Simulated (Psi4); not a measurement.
Psi4 input (wB97X-D/6-31G*):

```
memory 1500 MB

molecule {
-1 1
C    -0.00057004   -0.31181269    0.74007182
N     0.02938010    0.91168497    0.00335163
C    -0.01933190   -0.30575827   -0.74234220
H    -0.91576511   -0.64498574    1.27877186
H    -0.94790174   -0.63461530   -1.26041085
H     0.90477721   -0.70356922    1.25549129
H     0.87264057   -0.69319879   -1.28369143
symmetry c1
no_reorient
no_com
}

set {
  basis 6-31G*
  reference rks
  scf_type pk
  dft_radial_points 99
  dft_spherical_points 590
  e_convergence 1e-8
  d_convergence 1e-7
  maxiter 150
}

e = energy('wb97x-d')
print_out(f'\nFINAL {e:.10f} DIPOLE {variable("CURRENT DIPOLE")[0]:.6f} {variable("CURRENT DIPOLE")[1]:.6f} {variable("CURRENT DIPOLE")[2]:.6f}\n')
```

Output:

```
   => Loading Basis Set <=

    Name: 6-31G*
    Role: ORBITAL
    Keyword: BASIS
    atoms 1, 3 entry C          line   111 file 6-31gs.gbs
    atoms 2    entry N          line   128 file 6-31gs.gbs
    atoms 4-7  entry H          line    44 file 6-31gs.gbs

   => WB97X-D: Empirical Dispersion <=

    Chai and Head-Gordon Dispersion Correction
    Chai, J.-D.; Head-Gordon, M. (2010), J. Chem. Phys., 132: 6615-6620

        s6 =       1.000000

         ---------------------------------------------------------
                                   SCF
               by Justin Turney, Rob Parrish, Andy Simmonett
                          and Daniel G. A. Smith
                              RKS Reference
         ---------------------------------------------------------

  ==> Geometry <==

    Molecular point group: c1
    Full point group: C1

    Geometry (in Angstrom), charge = -1, multiplicity = 1:

       Center              X                  Y                   Z               Mass
    ------------   -----------------  -----------------  -----------------  -----------------
         C           -0.000570040000    -0.311812690000     0.740071820000    12.000000000000
         N            0.029380100000     0.911684970000     0.003351630000    14.003074004430
         C           -0.019331900000    -0.305758270000    -0.742342200000    12.000000000000
         H           -0.915765110000    -0.644985740000     1.278771860000     1.007825032230
         H           -0.947901740000    -0.634615300000    -1.260410850000     1.007825032230
         H            0.904777210000    -0.703569220000     1.255491290000     1.007825032230
         H            0.872640570000    -0.693198790000    -1.283691430000     1.007825032230

  Running in c1 symmetry.

  Rotational constants: A =      0.88293  B =      0.73195  C =      0.47573 [cm^-1]
  Rotational constants: A =  26469.46398  B =  21943.42061  C =  14262.02877 [MHz]
  Nuclear repulsion =   69.056217721401865

  Charge       = -1
  Multiplicity = 1
  Electrons    = 24
  Nalpha       = 12
  Nbeta        = 12

  ==> Algorithm <==

  SCF Algorithm Type is PK.
  DIIS enabled.
  MOM disabled.
  Fractional occupation disabled.
  Guess Type is SAD.
  Energy threshold   = 1.00e-08
  Density threshold  = 1.00e-07
  Integral threshold = 1.00e-12

  ==> Primary Basis <==

  Basis Set: 6-31G*
    Blend: 6-31G*
    Number of shells: 26
    Number of basis functions: 53
    Number of Cartesian functions: 53
    Spherical Harmonics?: false
    Max angular momentum: 2

  ==> DFT Potential <==

   => LibXC <=

    Version 7.1.2
    S. Lehtola, C. Steigemann, M. J. T. Oliveira, and M. A. L. Marques,  SoftwareX 7, 1–5 (2018) (10.1016/j.softx.2017.11.002)

   => Composite Functional: WB97X-D <=

    wB97X-D Hyb-GGA Exchange-Correlation Functional

    J.-D. Chai and M. Head-Gordon,  Phys. Chem. Chem. Phys. 10, 6615–6620 (2008) (10.1039/B810189B)

    Deriv               =              1
    GGA                 =           TRUE
    Meta                =          FALSE

    Exchange Hybrid     =           TRUE
    MP2 Hybrid          =          FALSE

   => Exchange-Correlation Functionals <=

    1.0000   wB97X-D range-separated functional

   => Exact (HF) Exchange <=

    0.7780            HF,LR [omega = 0.2000]
    0.2220               HF

   => LibXC Density Thresholds  <==

    XC_HYB_GGA_XC_WB97X_D:  1.00E-14

   => Molecular Quadrature <=

    Radial Scheme          =       TREUTLER
    Pruning Scheme         =           NONE
    Nuclear Scheme         =       TREUTLER

    Blocking Scheme        =         OCTREE
    BS radius alpha        =              1
    Pruning alpha          =              1
    Radial Points          =             99
    Spherical Points       =            590
    Total Points           =         385997
    Total Blocks           =           2791
    Max Points             =            256
    Max Functions          =             53
    Weights Tolerance      =       1.00E-15

  ==> Integral Setup <==

  Using in-core PK algorithm.
   Calculation information:
      Number of atoms:                   7
      Number of AO shells:              26
      Number of primitives:             61
      Number of atomic orbitals:        53
      Number of basis functions:        53

      Integral cutoff                 1.00e-12
      Number of threads:                 1

  Performing in-core PK
  Using 3073788 doubles for integral storage.
  We computed 61762 shell quartets total.
  Whereas there are 61776 unique shell quartets.

  Computing range-separated integrals for PK
  We computed 61762 wK shell quartets total.
  Whereas there are 61776 wK unique shell quartets.

  ==> DiskJK: Disk-Based J/K Matrices <==

    J tasked:                  Yes
    K tasked:                  Yes
    wK tasked:                 Yes
    Omega:               2.000E-01
    Schwarz Cutoff:          1E-12


  Cached 100.0% of DFT collocation blocks in 0.561 [GiB].

  Minimum eigenvalue in the overlap matrix is 6.7839779658E-03.
  Reciprocal condition number of the overlap matrix is 9.6662189246E-04.
    Using symmetric orthogonalization.

  ==> Pre-Iterations <==

  SCF Guess: Superposition of Atomic Densities via on-the-fly atomic UHF (no occupation information).

   -------------------------
    Irrep   Nso     Nmo
   -------------------------
     A         53      53
   -------------------------
    Total      53      53
   -------------------------

  ==> Iterations <==

                        Total Energy        Delta E     RMS |[F,P]|

   @RKS iter SAD:  -132.70147190907943   -1.32701e+02   0.00000e+00
   @RKS iter   1:  -132.93728112529635   -2.35809e-01   1.35815e-02 ADIIS/DIIS
   @RKS iter   2:  -132.93080920772368    6.47192e-03   1.46021e-02 ADIIS/DIIS
   @RKS iter   3:  -133.21221529020769   -2.81406e-01   1.61818e-03 ADIIS/DIIS
   @RKS iter   4:  -133.21499660058274   -2.78131e-03   6.34618e-04 ADIIS/DIIS
   @RKS iter   5:  -133.21553121505536   -5.34614e-04   7.74067e-05 DIIS
   @RKS iter   6:  -133.21554293005070   -1.17150e-05   1.14453e-05 DIIS
   @RKS iter   7:  -133.21554338345479   -4.53404e-07   1.60089e-06 DIIS
   @RKS iter   8:  -133.21554339972383   -1.62690e-08   3.92873e-07 DIIS
   @RKS iter   9:  -133.21554340091268   -1.18885e-09   6.28463e-08 DIIS
  Energy and wave function converged.

  ==> Post-Iterations <==

   Electrons on quadrature grid:
      Ntotal   =   24.0000001267 ; deviation = 1.267e-07

    Orbital Energies [Eh]
    ---------------------

    Doubly Occupied:

       1A    -14.107738     2A    -10.071366     3A    -10.071078
       4A     -0.755422     5A     -0.451908     6A     -0.437031
       7A     -0.314048     8A     -0.239122     9A     -0.200304
      10A     -0.148413    11A     -0.056697    12A      0.018717

    Virtual:

      13A      0.395048    14A      0.433346    15A      0.451674
      16A      0.483124    17A      0.508835    18A      0.522653
      19A      0.621170    20A      0.804525    21A      0.898628
      22A      0.938744    23A      0.944230    24A      0.980242
      25A      1.032498    26A      1.094963    27A      1.108956
      28A      1.144596    29A      1.168794    30A      1.190442
      31A      1.214360    32A      1.252875    33A      1.264722
      34A      1.615355    35A      1.632831    36A      1.854182
      37A      1.856158    38A      2.133075    39A      2.196071
      40A      2.201639    41A      2.324824    42A      2.445138
      43A      2.467702    44A      2.615798    45A      2.616971
      46A      2.830015    47A      2.843423    48A      2.869340
      49A      3.027442    50A      3.229433    51A      4.119499
      52A      4.519116    53A      4.713871

    Final Occupation by Irrep:
              A
    DOCC [    12 ]
    NA   [    12 ]
    NB   [    12 ]

  @RKS Final Energy:  -133.21554340091268

   => Energetics <=

    Nuclear Repulsion Energy =             69.0562177214018647
    One-Electron Energy =                -321.8884370238801580
    Two-Electron Energy =                 132.9035911341550502
    DFT Exchange-Correlation Energy =     -13.2857017224309395
    Empirical Dispersion Energy =          -0.0012135101585354
    VV10 Nonlocal Energy =                  0.0000000000000000
    Total Energy =                       -133.2155434009126793

Computation Completed

Properties will be evaluated at   0.000000,   0.000000,   0.000000 [a0]

Properties computed using the SCF density matrix

 Multipole Moments:

 ------------------------------------------------------------------------------------
     Multipole            Electronic (a.u.)      Nuclear  (a.u.)        Total (a.u.)
 ------------------------------------------------------------------------------------

 L = 1.  Multiply by 2.5417464519 to convert [e a0] to [Debye]
 Dipole X            :         -0.0322903           -0.0000000           -0.0322903
 Dipole Y            :         -1.0019910           -0.0000000           -1.0019910
 Dipole Z            :         -0.0036836            0.0000000           -0.0036836
 Magnitude           :                                                    1.0025180

 ------------------------------------------------------------------------------------

FINAL -133.2155434009 DIPOLE -0.032290 -1.001991 -0.003684

*** Psi4 exiting successfully. Buy a developer a beer!
```

The dipole moment of an ion depends on the origin.
